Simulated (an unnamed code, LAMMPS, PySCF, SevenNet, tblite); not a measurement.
## Cohesive energy of diamond-structure Si: levels of theory against measurement

Reference value: 4.68 ± 0.08 eV/atom (measured, from 0 K enthalpies of formation; zero-point vibration energy (9/8 kB θD) added; as tabulated in Csonka et al. (2009), arXiv:0903.4037).

```tsv
level (code)	value (eV/atom)	cell (Å³/atom)	error (eV/atom)
spline MEAM Si_1.meam.spline (LAMMPS)	4.61	20.02	-0.07
GFN1-xTB (tblite)	5.93	21.99	+1.25
SevenNet-l3i5	4.44	20.42	-0.24
LDA (unnamed code)	5.29	19.70	+0.61
PBE (PySCF)	4.56 ± 0.04	20.50	-0.12
PBEsol-D3(BJ) (unnamed code)	5.21	19.63	+0.53
r²SCANh (unnamed code)	4.64	20.09	-0.04
MP2 (PySCF)	5.20 ± 0.2	19.57	+0.52
CCSD (PySCF)	4.71 ± 0.2	19.85	+0.03
```

Leaving aside GFN1-xTB (doubt noted below), SevenNet-l3i5 (doubt noted below): Once the reference is moved by up to 0.08 eV/atom (a margin picked here for doubts on the reference and the settings) and values within 0.03 eV/atom count as equal, the nearest can be CCSD (+0.03 eV/atom), r²SCANh (-0.04 eV/atom), spline MEAM Si_1.meam.spline (-0.07 eV/atom) or PBE (-0.12 eV/atom). The largest misses are those of LDA (+0.61 eV/atom), PBEsol-D3(BJ) (+0.53 eV/atom) and MP2 (+0.52 eV/atom); MP2's bar of 0.2 eV/atom leaves their order open. Within 0.3 eV/atom: spline MEAM Si_1.meam.spline, PBE, r²SCANh, CCSD.

Published values of wave-function and many-body methods: 4.15 eV/atom (published CCSD value, static lattice, TZVP, extrapolated in k, at the 300 K lattice constant; McClain et al. (2017), arXiv:1701.04832). The CCSD row above lies higher than this by more than its bar; the two differ in basis and cell, among other settings, so the row's closeness to measurement is no firm verdict on CCSD.

Free atoms are spin-polarised, in the lowest state found; at levels without +SOC their spin–orbit coupling is left out.  A ± on a computed value is a rough bar: the spread of its extrapolation, a floor set from checks against published values, or a statistical error. GFN1-xTB: the free atoms are run in the same model without spin. GFN1-xTB: the method was fitted mainly to molecules. GFN1-xTB: the run uses a supercell at the zone centre in place of a k mesh. SevenNet-l3i5: free atoms can lie outside what these potentials were trained on. Each level is taken at its own relaxed cell. K meshes differ between the levels. The unnamed code's density-functional and Hartree–Fock values are scalar-relativistic unless marked +SOC, with PAW data made under PBE.

Empirical potentials (spline MEAM Si_1.meam.spline) are fitted to chosen data: where that held the value shown, agreement is built in, and what lay outside the fit can be far off. Machine-learned potentials (SevenNet-l3i5) are trained on DFT data: a solid inside that data is no test of them.

Differences are worked out from the printed values.

The unnamed code is an electronic-structure program.
